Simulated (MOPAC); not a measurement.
Input file for MOPAC: PM6 on Cl2H2 (a complex), monomers drawn apart or pushed together.

```
PM6 1SCF PRECISE CHARGE=0 THREADS=1
Cl2H2

Cl    -0.16304302 1     0.37938654 1    -0.10163354 1
H      0.96354067 1    -0.22873307 1    -0.19614664 1
Cl     0.64702077 1     0.01882725 1     5.56939417 1
H      0.27397097 1     0.20415997 1     4.35053457 1
```

It printed:

```
*******************************************************************************
 **                                                                           **
 **                              MOPAC v23.2.5                                **
 **                                                                           **
 *******************************************************************************
 ** MOPAC's Digital Object Identifier: https://doi.org/10.5281/zenodo.6511958 **
 **                                                                           **
 ** Please cite the open-source release paper for use of this MOPAC version:  **
 ** J. E. Moussa and J. J. P. Stewart (2026)                                  **
 ** MOPAC: An open-source semiempirical molecular orbital program             **
 ** J. Open Source Softw., 11(119), 8025, https://doi.org/10.21105/joss.08025 **
 *******************************************************************************

                              PM6 CALCULATION RESULTS

 *******************************************************************************
 *  PM6        - The PM6 Hamiltonian to be used
 *
 *
 *
 *                 CHARGE ON SYSTEM = 0
 *
 *
 *
 *  PRECISE    - TIGHTER CRITERIA TO BE USED
 *  1SCF       - DO 1 SCF AND THEN STOP
 *  THREADS=1  - MULTI-THREADING NOT USED
 *  T=         - A TIME OF 172800.0 SECONDS REQUESTED
 *  DUMP=N     - RESTART FILE WRITTEN EVERY 7200.0 SECONDS REQUESTED
 *******************************************************************************
PM6 1SCF PRECISE CHARGE=0 THREADS=1
 Cl2H2

   ATOM   CHEMICAL          X               Y               Z
  NUMBER   SYMBOL      (ANGSTROMS)     (ANGSTROMS)     (ANGSTROMS)

     1      Cl         -0.16304302  *   0.37938654  *  -0.10163354  *
     2       H          0.96354067  *  -0.22873307  *  -0.19614664  *
     3      Cl          0.64702077  *   0.01882725  *   5.56939417  *
     4       H          0.27397097  *   0.20415997  *   4.35053457  *



          CARTESIAN COORDINATES

    NO.       ATOM           X           Y           Z

     1        Cl         -0.1630      0.3794     -0.1016
     2         H          0.9635     -0.2287     -0.1961
     3        Cl          0.6470      0.0188      5.5694
     4         H          0.2740      0.2042      4.3505

 General Reference for PM6:
 "Optimization of Parameters for Semiempirical Methods V: Modification of NDDO Approximations
 and Application to 70 Elements", J. J. P. Stewart, J. Mol. Mod., 13, 1173-1213 (2007)
 URL: https://link.springer.com/article/10.1007/s00894-007-0233-4

           Empirical Formula: H2 Cl2  =     4 atoms



      MOLECULAR POINT GROUP   :   Cs


      RHF CALCULATION, NO. OF DOUBLY OCCUPIED LEVELS = 8


 -------------------------------------------------------------------------------
 PM6 1SCF PRECISE CHARGE=0 THREADS=1
 Cl2H2



     1SCF WAS SPECIFIED, SO BFGS WAS NOT USED
     SCF FIELD WAS ACHIEVED


                              PM6 CALCULATION
                                                       MOPAC v23.2.5 Linux




          FINAL HEAT OF FORMATION =        -64.06661 KCAL/MOL =    -268.05469 KJ/MOL


          COSMO AREA              =        110.78 SQUARE ANGSTROMS
          COSMO VOLUME            =         78.84 CUBIC ANGSTROMS

          IONIZATION POTENTIAL    =         11.591427 EV
          HOMO LUMO ENERGIES (EV) =        -11.591  1.994
          NO. OF FILLED LEVELS    =          8
          MOLECULAR WEIGHT        =         72.9218         POINT GROUP:  Cs

          MOLECULAR DIMENSIONS (Angstroms)

            Atom       Atom       Distance
           Cl     3    H     2     5.77953
            H     2   Cl     1     1.27075
           Cl     1    H     4     0.00059


          SCF CALCULATIONS        =          1





   ATOM   CHEMICAL          X               Y               Z
  NUMBER   SYMBOL      (ANGSTROMS)     (ANGSTROMS)     (ANGSTROMS)

     1      Cl         -0.16304302  *   0.37938654  *  -0.10163354  *
     2       H          0.96354067  *  -0.22873307  *  -0.19614664  *
     3      Cl          0.64702077  *   0.01882725  *   5.56939417  *
     4       H          0.27397097  *   0.20415997  *   4.35053457  *

                             CARTESIAN COORDINATES

   1   Cl       -0.163043020     0.379386540    -0.101633540
   2    H        0.963540670    -0.228733070    -0.196146640
   3   Cl        0.647020770     0.018827250     5.569394170
   4    H        0.273970970     0.204159970     4.350534570


           Empirical Formula: H2 Cl2  =     4 atoms



      MOLECULAR POINT GROUP   :   Cs


                  EIGENVALUES
 -27.18246 -26.98525 -16.54710 -16.33565 -11.78889 -11.77778 -11.59275 -11.59143
   1.99420   2.16213  88.58797  88.74414  88.76642  88.81178  88.97915  88.97958
  89.62716  89.62922  89.85749  89.85751


              NET ATOMIC CHARGES AND DIPOLE CONTRIBUTIONS

  ATOM NO.   TYPE          CHARGE      No. of ELECS.   s-Pop       p-Pop       d-Pop
    1         Cl          -0.220501        7.2205     1.98859     5.23016     0.00175
    2          H           0.220502        0.7795     0.77950
    3         Cl          -0.222551        7.2226     1.98869     5.23212     0.00174
    4          H           0.222550        0.7774     0.77745
 DIPOLE           X         Y         Z       TOTAL
 POINT-CHG.     0.794    -0.446    -1.403     1.673
 HYBRID         0.074    -0.042    -0.136     0.160
 SUM            0.868    -0.488    -1.539     1.833


          ATOMIC ORBITAL ELECTRON POPULATIONS

     Atom    s        px        py        pz      x^2-y^2     xz        z^2       yz        xy
    1 Cl   1.98859   1.40719   1.82724   1.99573   0.00040   0.00004   0.00041   0.00001   0.00089
    2  H   0.77950
    3 Cl   1.98869   1.93541   1.98403   1.31268   0.00001   0.00040   0.00121   0.00012   0.00001
    4  H   0.77745

 **********************
 *                    *
 * JOB ENDED NORMALLY *
 *                    *
 **********************




 == MOPAC DONE ==
```

The run finished.

Cost: very roughly 0.020 core-seconds.
